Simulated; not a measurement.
# AlO₂ (doublet): PBE, BLYP, r2SCAN, B97M-V, PBE0, B3LYP, wB97M-V over vertical spin and charge gaps, def2-QZVPP

How well do these functionals follow the top wave-function level for AlO₂ (doublet) over vertical spin and charge gaps?

Program: an electronic-structure code, Gaussian basis. Level of theory: def2-QZVPP, all electrons in the functionals. These are calculated values, not measurements.

To be run: PBE, BLYP, r2SCAN, B97M-V, PBE0, B3LYP, wB97M-V, at charge 0, doublet; charge 0, quartet; charge 1, singlet; charge 1, triplet.

5 further runs of the same task are left out: 2 that didn't finish, 3 set aside as unsound or not needed.

## 1. The geometry

The geometry is a PBE0/def2-TZVP stationary point (not a proven minimum).

3 atoms, charge 0, spin multiplicity 2.

Atoms are counted from 1 here; the program's logs count them from 0.

Bond lengths: Al1–O2 1.733 Å, O2–O3 1.294 Å. Angles: Al1–O2–O3 180.0°.

No dispersion term is added; B97M-V, wB97M-V hold VV10 nonlocal correlation. B3LYP takes the VWN-RPA correlation.

The geometry shown and the zero of energy belong to the point charge 0, doublet. The yardstick, UCCSD(T), and other wave-function levels (R restricted, U unrestricted, valence and pair active spaces) come from earlier runs.

## 2. PBE, charge 0, doublet

The input, in.yaml:

```yaml
crystal:
  periodic: [false, false, false]
  atoms:
    - {symbol: Al, position_ang: [0.000000, 0.000000, 1.586946]}
    - {symbol: O, position_ang: [0.000000, 0.000000, -0.146400]}
    - {symbol: O, position_ang: [0.000000, 0.000000, -1.440545]}
basis:
  gaussian: {orbitals: "def2-QZVPP.json"}
magnetization: {spin_polarized: true, initial_magnetization: 1}
hamiltonian: {xc: {name: PBE}}
output: {orbitals: {seedname: orbitals}}
```

The run is started by

```sh
$ dft run in.yaml --threads 1 --pin off --events-out ev --progress --plain --max-ram 2393MiB
```

Log:

```text
Functional definition: PBE
  name "PBE"
  cite "Perdew, Burke & Ernzerhof, Phys. Rev. Lett. 77, 3865 (1996) doi:10.1103/PhysRevLett.77.3865"
  parent pbe
  parameter kappa = 0.804
  parameter beta = 0.06672455060314922
  exchange = pbe_x(kappa = kappa, mu = beta*pi^2/3)
  correlation = pbe_c(beta = beta)
702 factors; their error is unknown
mean field evaluation 1: about -10665.5912 eV, gradient 5.4e1 eV
mean field evaluation 2: about -10161.1773 eV, gradient 2.2e2 eV
mean field evaluation 4: about -10681.3524 eV, gradient 1.4e1 eV
mean field evaluation 8: about -10682.4560 eV, gradient 9.6e-2 eV
mean field evaluation 16: about -10682.4488 eV, gradient 1.6e-4 eV
mean field evaluation 32: about -10675.9585 eV, gradient 2.5e1 eV
mean field -10682.44877350 eV, -392.5727516024 hartree, gradient 2.1e-5 eV, S^2 0.753058; 4 other end points of the search recorded, 0 dependent functions left out
reference -10682.44880788 eV, -392.5727528658 hartree; 15, 14 occupied and 169, 170 virtual orbitals, 702 factors
Total energy: -10682.44880788 eV, -392.5727528658 hartree
```

It took 16 s on 1 thread of Arm Neoverse V2, shared host; peak memory 0.32 GiB.

From the report: ⟨S²⟩ of the determinant 0.753 (pure doublet: 0.75).

## 3. PBE, charge 0, quartet

Edit in.yaml of step 2 so:

```diff
@@ -8,3 +8,3 @@
   gaussian: {orbitals: "def2-QZVPP.json"}
-magnetization: {spin_polarized: true, initial_magnetization: 1}
+magnetization: {spin_polarized: true, initial_magnetization: 3}
 hamiltonian: {xc: {name: PBE}}
```

Launched as before.

Log, cut to the lines that bear on the results:

```text
Functional definition: PBE
  name "PBE"
  cite "Perdew, Burke & Ernzerhof, Phys. Rev. Lett. 77, 3865 (1996) doi:10.1103/PhysRevLett.77.3865"
  parent pbe
[...]
702 factors; their error is unknown
[...]
mean field -10679.16077706 eV, -392.4519199618 hartree, gradient 4.1e-6 eV, S^2 3.757041; 16 other end points of the search recorded, 0 dependent functions left out
reference -10679.16082066 eV, -392.4519215640 hartree; 16, 13 occupied and 168, 171 virtual orbitals, 702 factors
Total energy: -10679.16082066 eV, -392.4519215640 hartree
```

It took 50 s on 1 thread of Arm Neoverse V2, shared host; peak memory 0.41 GiB.

From the report: ⟨S²⟩ of the determinant 3.757 (pure quartet: 3.75).

From charge 0, doublet: +75.8 kcal/mol.

## 4. PBE, charge 1, singlet

Edit in.yaml of step 3 so:

```diff
@@ -8,3 +8,3 @@
   gaussian: {orbitals: "def2-QZVPP.json"}
-magnetization: {spin_polarized: true, initial_magnetization: 3}
+total_charge: 1
 hamiltonian: {xc: {name: PBE}}
```

Launched as before.

Log, cut to the lines that bear on the results:

```text
Functional definition: PBE
  name "PBE"
  cite "Perdew, Burke & Ernzerhof, Phys. Rev. Lett. 77, 3865 (1996) doi:10.1103/PhysRevLett.77.3865"
  parent pbe
[...]
702 factors; their error is unknown
[...]
mean field -10672.16316860 eV, -392.1947625939 hartree, gradient 5.3e-5 eV, S^2 0.000000; 10 other end points of the search recorded, 0 dependent functions left out
reference -10672.16320193 eV, -392.1947638188 hartree; 14, 14 occupied and 170, 170 virtual orbitals, 702 factors
Total energy: -10672.16320193 eV, -392.1947638188 hartree
```

Run time: 18 s. Hardware: 1 thread of Arm Neoverse V2, shared host; peak memory 0.3 GiB.

From charge 0, doublet: +237.2 kcal/mol.

## 5. PBE, charge 1, triplet

Edit in.yaml of step 4 so:

```diff
@@ -9,2 +9,3 @@
 total_charge: 1
+magnetization: {spin_polarized: true, initial_magnetization: 2}
 hamiltonian: {xc: {name: PBE}}
```

Same command.

Log, cut to the lines that bear on the results:

```text
Functional definition: PBE
  name "PBE"
  cite "Perdew, Burke & Ernzerhof, Phys. Rev. Lett. 77, 3865 (1996) doi:10.1103/PhysRevLett.77.3865"
  parent pbe
[...]
702 factors; their error is unknown
[...]
mean field -10673.37320800 eV, -392.2392307217 hartree, gradient 1.1e-5 eV, S^2 2.012070; 11 other end points of the search recorded, 0 dependent functions left out
reference -10673.37324201 eV, -392.2392319715 hartree; 15, 13 occupied and 169, 171 virtual orbitals, 702 factors
Total energy: -10673.37324201 eV, -392.2392319715 hartree
```

It took 31 s on 1 thread of Arm Neoverse V2, shared host; peak memory 0.36 GiB.

From the report: ⟨S²⟩ of the determinant 2.012 (pure triplet: 2.00).

From charge 0, doublet: +209.3 kcal/mol.

## 6. BLYP, charge 0, doublet

Edit in.yaml of step 5 so:

```diff
@@ -8,5 +8,3 @@
   gaussian: {orbitals: "def2-QZVPP.json"}
-total_charge: 1
-magnetization: {spin_polarized: true, initial_magnetization: 2}
-hamiltonian: {xc: {name: PBE}}
-output: {orbitals: {seedname: orbitals}}
+magnetization: {spin_polarized: true, initial_magnetization: 1}
+hamiltonian: {xc: {name: BLYP}}
```

Same command.

Log:

```text
Functional definition: BLYP
  name "BLYP"
  cite "Becke, Phys. Rev. A 38, 3098 (1988) doi:10.1103/PhysRevA.38.3098"
  cite "Lee, Yang & Parr, Phys. Rev. B 37, 785 (1988) doi:10.1103/PhysRevB.37.785"
  parameter beta = 0.0042
  parameter a = 0.04918
  parameter b = 0.132
  parameter c = 0.2533
  parameter d = 0.349
  exchange = b88_x(beta = beta)
  correlation = lyp_c(a = a, b = b, c = c, d = d)
702 factors; their error is unknown
mean field evaluation 1: about -10672.5248 eV, gradient 5.7e1 eV
mean field evaluation 2: about -10150.9776 eV, gradient 2.2e2 eV
mean field evaluation 4: about -10686.9380 eV, gradient 2.5e1 eV
mean field evaluation 8: about -10690.2591 eV, gradient 9.4e-2 eV
mean field evaluation 16: about -10690.2522 eV, gradient 3.0e-5 eV
mean field evaluation 32: about -10683.6652 eV, gradient 2.5e1 eV
mean field -10690.25223702 eV, -392.8595235972 hartree, gradient 9.1e-6 eV, S^2 0.753092; 4 other end points of the search recorded, 0 dependent functions left out
reference -10690.25250783 eV, -392.8595335495 hartree; 15, 14 occupied and 169, 170 virtual orbitals, 702 factors
Total energy: -10690.25250783 eV, -392.8595335495 hartree
```

Run time: 17 s. Hardware: 1 thread of Arm Neoverse V2, shared host; peak memory 0.32 GiB.

From the report: ⟨S²⟩ of the determinant 0.753 (pure doublet: 0.75).

## 7. BLYP, charge 0, quartet

Edit in.yaml of step 6 so:

```diff
@@ -8,3 +8,3 @@
   gaussian: {orbitals: "def2-QZVPP.json"}
-magnetization: {spin_polarized: true, initial_magnetization: 1}
+magnetization: {spin_polarized: true, initial_magnetization: 3}
 hamiltonian: {xc: {name: BLYP}}
```

The command is unchanged.

Log, cut to the lines that bear on the results:

```text
Functional definition: BLYP
  name "BLYP"
  cite "Becke, Phys. Rev. A 38, 3098 (1988) doi:10.1103/PhysRevA.38.3098"
  cite "Lee, Yang & Parr, Phys. Rev. B 37, 785 (1988) doi:10.1103/PhysRevB.37.785"
[...]
702 factors; their error is unknown
[...]
mean field -10686.78950183 eV, -392.7322704260 hartree, gradient 3.0e-6 eV, S^2 3.757842; 15 other end points of the search recorded, 0 dependent functions left out
reference -10686.78977593 eV, -392.7322804991 hartree; 16, 13 occupied and 168, 171 virtual orbitals, 702 factors
Total energy: -10686.78977593 eV, -392.7322804991 hartree
```

Wall time 47 s (1 thread of Arm Neoverse V2, shared host); peak memory 0.37 GiB.

From the report: ⟨S²⟩ of the determinant 3.758 (pure quartet: 3.75).

From charge 0, doublet: +79.9 kcal/mol.

## 8. BLYP, charge 1, singlet

Edit in.yaml of step 7 so:

```diff
@@ -8,3 +8,3 @@
   gaussian: {orbitals: "def2-QZVPP.json"}
-magnetization: {spin_polarized: true, initial_magnetization: 3}
+total_charge: 1
 hamiltonian: {xc: {name: BLYP}}
```

Same command.

Log, cut to the lines that bear on the results:

```text
Functional definition: BLYP
  name "BLYP"
  cite "Becke, Phys. Rev. A 38, 3098 (1988) doi:10.1103/PhysRevA.38.3098"
  cite "Lee, Yang & Parr, Phys. Rev. B 37, 785 (1988) doi:10.1103/PhysRevB.37.785"
[...]
702 factors; their error is unknown
[...]
mean field -10680.09197501 eV, -392.4861408552 hartree, gradient 2.2e-5 eV, S^2 0.000000; 9 other end points of the search recorded, 0 dependent functions left out
reference -10680.09223779 eV, -392.4861505124 hartree; 14, 14 occupied and 170, 170 virtual orbitals, 702 factors
Total energy: -10680.09223779 eV, -392.4861505124 hartree
```

Wall time 18 s (1 thread of Arm Neoverse V2, shared host); peak memory 0.29 GiB.

From charge 0, doublet: +234.3 kcal/mol.

## 9. BLYP, charge 1, triplet

Edit in.yaml of step 8 so:

```diff
@@ -9,2 +9,3 @@
 total_charge: 1
+magnetization: {spin_polarized: true, initial_magnetization: 2}
 hamiltonian: {xc: {name: BLYP}}
```

Launched as before.

Log, cut to the lines that bear on the results:

```text
Functional definition: BLYP
  name "BLYP"
  cite "Becke, Phys. Rev. A 38, 3098 (1988) doi:10.1103/PhysRevA.38.3098"
  cite "Lee, Yang & Parr, Phys. Rev. B 37, 785 (1988) doi:10.1103/PhysRevB.37.785"
[...]
702 factors; their error is unknown
[...]
mean field -10681.26099341 eV, -392.5291014892 hartree, gradient 2.3e-5 eV, S^2 2.009359; 11 other end points of the search recorded, 0 dependent functions left out
reference -10681.26125143 eV, -392.5291109712 hartree; 15, 13 occupied and 169, 171 virtual orbitals, 702 factors
Total energy: -10681.26125143 eV, -392.5291109712 hartree
```

Wall time 31 s (1 thread of Arm Neoverse V2, shared host); peak memory 0.37 GiB.

From the report: ⟨S²⟩ of the determinant 2.009 (pure triplet: 2.00).

From charge 0, doublet: +207.3 kcal/mol.

## 10. r2SCAN, charge 0, doublet

Edit in.yaml of step 9 so:

```diff
@@ -8,4 +8,3 @@
   gaussian: {orbitals: "def2-QZVPP.json"}
-total_charge: 1
-magnetization: {spin_polarized: true, initial_magnetization: 2}
-hamiltonian: {xc: {name: BLYP}}
+magnetization: {spin_polarized: true, initial_magnetization: 1}
+hamiltonian: {xc: {name: r2SCAN}}
```

Launched as before.

Log, cut to the lines that bear on the results:

```text
Functional definition: r2SCAN
  name "r2SCAN"
  cite "Furness, Kaplan, Ning, Perdew & Sun, J. Phys. Chem. Lett. 11, 8208 (2020) doi:10.1021/acs.jpclett.0c02405"
  cite "Furness, Kaplan, Ning, Perdew & Sun, J. Phys. Chem. Lett. 11, 9248 (2020) doi:10.1021/acs.jpclett.0c03077"
  parent r2scan
[...]
702 factors; their error is unknown
[...]
mean field -10687.21210842 eV, -392.7478009318 hartree, gradient 3.0e-5 eV, S^2 0.756067; 5 other end points of the search recorded, 0 dependent functions left out
reference -10687.21212249 eV, -392.7478014488 hartree; 15, 14 occupied and 169, 170 virtual orbitals, 702 factors
Total energy: -10687.21212249 eV, -392.7478014488 hartree
```

Run time: 35 s. Hardware: 1 thread of Arm Neoverse V2, shared host; peak memory 0.36 GiB.

From the report: ⟨S²⟩ of the determinant 0.756 (pure doublet: 0.75).

## 11. r2SCAN, charge 0, quartet

Edit in.yaml of step 10 so:

```diff
@@ -8,3 +8,3 @@
   gaussian: {orbitals: "def2-QZVPP.json"}
-magnetization: {spin_polarized: true, initial_magnetization: 1}
+magnetization: {spin_polarized: true, initial_magnetization: 3}
 hamiltonian: {xc: {name: r2SCAN}}
```

Same command.

Log, cut to the lines that bear on the results:

```text
Functional definition: r2SCAN
  name "r2SCAN"
  cite "Furness, Kaplan, Ning, Perdew & Sun, J. Phys. Chem. Lett. 11, 8208 (2020) doi:10.1021/acs.jpclett.0c02405"
  cite "Furness, Kaplan, Ning, Perdew & Sun, J. Phys. Chem. Lett. 11, 9248 (2020) doi:10.1021/acs.jpclett.0c03077"
  parent r2scan
[...]
702 factors; their error is unknown
[...]
mean field -10684.12260628 eV, -392.6342638223 hartree, gradient 1.3e-6 eV, S^2 3.764270; 11 other end points of the search recorded, 0 dependent functions left out
reference -10684.12262717 eV, -392.6342645902 hartree; 16, 13 occupied and 168, 171 virtual orbitals, 702 factors
Total energy: -10684.12262717 eV, -392.6342645902 hartree
```

Wall time 100 s (1 thread of Arm Neoverse V2, shared host); peak memory 0.48 GiB.

From the report: ⟨S²⟩ of the determinant 3.764 (pure quartet: 3.75).

From charge 0, doublet: +71.2 kcal/mol.

## 12. r2SCAN, charge 1, singlet

Edit in.yaml of step 11 so:

```diff
@@ -8,3 +8,3 @@
   gaussian: {orbitals: "def2-QZVPP.json"}
-magnetization: {spin_polarized: true, initial_magnetization: 3}
+total_charge: 1
 hamiltonian: {xc: {name: r2SCAN}}
```

The command is unchanged.

Log, cut to the lines that bear on the results:

```text
Functional definition: r2SCAN
  name "r2SCAN"
  cite "Furness, Kaplan, Ning, Perdew & Sun, J. Phys. Chem. Lett. 11, 8208 (2020) doi:10.1021/acs.jpclett.0c02405"
  cite "Furness, Kaplan, Ning, Perdew & Sun, J. Phys. Chem. Lett. 11, 9248 (2020) doi:10.1021/acs.jpclett.0c03077"
  parent r2scan
[...]
702 factors; their error is unknown
[...]
mean field -10676.58752736 eV, -392.3573547795 hartree, gradient 6.9e-6 eV, S^2 0.000000; 12 other end points of the search recorded, 0 dependent functions left out
reference -10676.58753767 eV, -392.3573551584 hartree; 14, 14 occupied and 170, 170 virtual orbitals, 702 factors
Total energy: -10676.58753767 eV, -392.3573551584 hartree
```

Wall time 37 s (1 thread of Arm Neoverse V2, shared host); peak memory 0.34 GiB.

From charge 0, doublet: +245.0 kcal/mol.

## 13. r2SCAN, charge 1, triplet

Edit in.yaml of step 12 so:

```diff
@@ -9,2 +9,3 @@
 total_charge: 1
+magnetization: {spin_polarized: true, initial_magnetization: 2}
 hamiltonian: {xc: {name: r2SCAN}}
```

Launched as before.

Log, cut to the lines that bear on the results:

```text
Functional definition: r2SCAN
  name "r2SCAN"
  cite "Furness, Kaplan, Ning, Perdew & Sun, J. Phys. Chem. Lett. 11, 8208 (2020) doi:10.1021/acs.jpclett.0c02405"
  cite "Furness, Kaplan, Ning, Perdew & Sun, J. Phys. Chem. Lett. 11, 9248 (2020) doi:10.1021/acs.jpclett.0c03077"
  parent r2scan
[...]
702 factors; their error is unknown
[...]
mean field -10678.07520179 eV, -392.4120258066 hartree, gradient 2.2e-5 eV, S^2 2.035737; 11 other end points of the search recorded, 0 dependent functions left out
reference -10678.07521478 eV, -392.4120262838 hartree; 15, 13 occupied and 169, 171 virtual orbitals, 702 factors
Total energy: -10678.07521478 eV, -392.4120262838 hartree
```

Run time: 71 s. Hardware: 1 thread of Arm Neoverse V2, shared host; peak memory 0.41 GiB.

From the report: ⟨S²⟩ of the determinant 2.036 (pure triplet: 2.00).

From charge 0, doublet: +210.7 kcal/mol.

## 14. B97M-V, charge 0, doublet

Edit in.yaml of step 13 so:

```diff
@@ -8,4 +8,3 @@
   gaussian: {orbitals: "def2-QZVPP.json"}
-total_charge: 1
-magnetization: {spin_polarized: true, initial_magnetization: 2}
-hamiltonian: {xc: {name: r2SCAN}}
+magnetization: {spin_polarized: true, initial_magnetization: 1}
+hamiltonian: {xc: {name: B97M-V}}
```

Launched as before.

Log, cut to the lines that bear on the results:

```text
Functional definition: B97M-V
  name "B97M-V"
  cite "Mardirossian & Head-Gordon, J. Chem. Phys. 142, 074111 (2015) doi:10.1063/1.4907719"
  cite "Becke, J. Chem. Phys. 107, 8554 (1997) doi:10.1063/1.475007"
  cite "Vydrov & Van Voorhis, J. Chem. Phys. 133, 244103 (2010) doi:10.1063/1.3521275"
  # Of w^i u^j: cxij and so on, Table III.
[...]
  gx(w, u) = cx00 + cx01*u + cx02*u^2 + (cx10 + cx11*u)*w
  gss(w, u) = css00 + css02*u^2 + css10*w + (css32*w^3 + css42*w^4)*u^2
  gos(w, u) = cos00 + cos01*u + cos03*u^3 + cos10*w + cos32*w^3*u^2
[...]
      + integral(e_c_pw_mod_opposite_spin*gos(b97_w_opposite, b97_u_opposite)) + vv10(b, c)
702 factors; their error is unknown
[...]
mean field -10686.97726714 eV, -392.7391706742 hartree, gradient 7.5e-5 eV, S^2 0.755298; 8 other end points of the search recorded, 0 dependent functions left out
reference -10686.97731609 eV, -392.7391724730 hartree; 15, 14 occupied and 169, 170 virtual orbitals, 702 factors
Total energy: -10686.97731609 eV, -392.7391724730 hartree
```

Run time: 87 s. Hardware: 1 thread of Arm Neoverse V2, shared host; peak memory 0.49 GiB.

From the report: ⟨S²⟩ of the determinant 0.755 (pure doublet: 0.75).

## 15. B97M-V, charge 0, quartet

Edit in.yaml of step 14 so:

```diff
@@ -8,3 +8,3 @@
   gaussian: {orbitals: "def2-QZVPP.json"}
-magnetization: {spin_polarized: true, initial_magnetization: 1}
+magnetization: {spin_polarized: true, initial_magnetization: 3}
 hamiltonian: {xc: {name: B97M-V}}
```

The command is unchanged.

Log, cut to the lines that bear on the results:

```text
Functional definition: B97M-V
  name "B97M-V"
  cite "Mardirossian & Head-Gordon, J. Chem. Phys. 142, 074111 (2015) doi:10.1063/1.4907719"
  cite "Becke, J. Chem. Phys. 107, 8554 (1997) doi:10.1063/1.475007"
  cite "Vydrov & Van Voorhis, J. Chem. Phys. 133, 244103 (2010) doi:10.1063/1.3521275"
  # Of w^i u^j: cxij and so on, Table III.
[...]
  gx(w, u) = cx00 + cx01*u + cx02*u^2 + (cx10 + cx11*u)*w
  gss(w, u) = css00 + css02*u^2 + css10*w + (css32*w^3 + css42*w^4)*u^2
  gos(w, u) = cos00 + cos01*u + cos03*u^3 + cos10*w + cos32*w^3*u^2
[...]
      + integral(e_c_pw_mod_opposite_spin*gos(b97_w_opposite, b97_u_opposite)) + vv10(b, c)
702 factors; their error is unknown
[...]
mean field -10683.43497367 eV, -392.6089937902 hartree, gradient 4.1e-6 eV, S^2 3.758934; 15 other end points of the search recorded, 0 dependent functions left out
reference -10683.43503535 eV, -392.6089960567 hartree; 16, 13 occupied and 168, 171 virtual orbitals, 702 factors
Total energy: -10683.43503535 eV, -392.6089960567 hartree
```

It took 2.9 min on 1 thread of Arm Neoverse V2, shared host; peak memory 0.52 GiB.

From the report: ⟨S²⟩ of the determinant 3.759 (pure quartet: 3.75).

From charge 0, doublet: +81.7 kcal/mol.

## 16. B97M-V, charge 1, singlet

Edit in.yaml of step 15 so:

```diff
@@ -8,3 +8,3 @@
   gaussian: {orbitals: "def2-QZVPP.json"}
-magnetization: {spin_polarized: true, initial_magnetization: 3}
+total_charge: 1
 hamiltonian: {xc: {name: B97M-V}}
```

Same command.

Log, cut to the lines that bear on the results:

```text
Functional definition: B97M-V
  name "B97M-V"
  cite "Mardirossian & Head-Gordon, J. Chem. Phys. 142, 074111 (2015) doi:10.1063/1.4907719"
  cite "Becke, J. Chem. Phys. 107, 8554 (1997) doi:10.1063/1.475007"
  cite "Vydrov & Van Voorhis, J. Chem. Phys. 133, 244103 (2010) doi:10.1063/1.3521275"
  # Of w^i u^j: cxij and so on, Table III.
[...]
  gx(w, u) = cx00 + cx01*u + cx02*u^2 + (cx10 + cx11*u)*w
  gss(w, u) = css00 + css02*u^2 + css10*w + (css32*w^3 + css42*w^4)*u^2
  gos(w, u) = cos00 + cos01*u + cos03*u^3 + cos10*w + cos32*w^3*u^2
[...]
      + integral(e_c_pw_mod_opposite_spin*gos(b97_w_opposite, b97_u_opposite)) + vv10(b, c)
702 factors; their error is unknown
[...]
mean field -10676.42312944 eV, -392.3513132673 hartree, gradient 1.8e-5 eV, S^2 0.000000; 12 other end points of the search recorded, 0 dependent functions left out
reference -10676.42317900 eV, -392.3513150889 hartree; 14, 14 occupied and 170, 170 virtual orbitals, 702 factors
Total energy: -10676.42317900 eV, -392.3513150889 hartree
```

Run time: 58 s. Hardware: 1 thread of Arm Neoverse V2, shared host; peak memory 0.36 GiB.

From charge 0, doublet: +243.4 kcal/mol.

## 17. B97M-V, charge 1, triplet

Edit in.yaml of step 16 so:

```diff
@@ -9,2 +9,3 @@
 total_charge: 1
+magnetization: {spin_polarized: true, initial_magnetization: 2}
 hamiltonian: {xc: {name: B97M-V}}
```

Launched as before.

Log, cut to the lines that bear on the results:

```text
Functional definition: B97M-V
  name "B97M-V"
  cite "Mardirossian & Head-Gordon, J. Chem. Phys. 142, 074111 (2015) doi:10.1063/1.4907719"
  cite "Becke, J. Chem. Phys. 107, 8554 (1997) doi:10.1063/1.475007"
  cite "Vydrov & Van Voorhis, J. Chem. Phys. 133, 244103 (2010) doi:10.1063/1.3521275"
  # Of w^i u^j: cxij and so on, Table III.
[...]
  gx(w, u) = cx00 + cx01*u + cx02*u^2 + (cx10 + cx11*u)*w
  gss(w, u) = css00 + css02*u^2 + css10*w + (css32*w^3 + css42*w^4)*u^2
  gos(w, u) = cos00 + cos01*u + cos03*u^3 + cos10*w + cos32*w^3*u^2
[...]
      + integral(e_c_pw_mod_opposite_spin*gos(b97_w_opposite, b97_u_opposite)) + vv10(b, c)
702 factors; their error is unknown
[...]
mean field -10677.74238632 eV, -392.3997950635 hartree, gradient 4.9e-5 eV, S^2 2.022666; 11 other end points of the search recorded, 0 dependent functions left out
reference -10677.74243660 eV, -392.3997969114 hartree; 15, 13 occupied and 169, 171 virtual orbitals, 702 factors
Total energy: -10677.74243660 eV, -392.3997969114 hartree
```

Wall time 1.7 min (1 thread of Arm Neoverse V2, shared host); peak memory 0.48 GiB.

From the report: ⟨S²⟩ of the determinant 2.023 (pure triplet: 2.00).

From charge 0, doublet: +213.0 kcal/mol.

(Continued in part 2 of 2.)
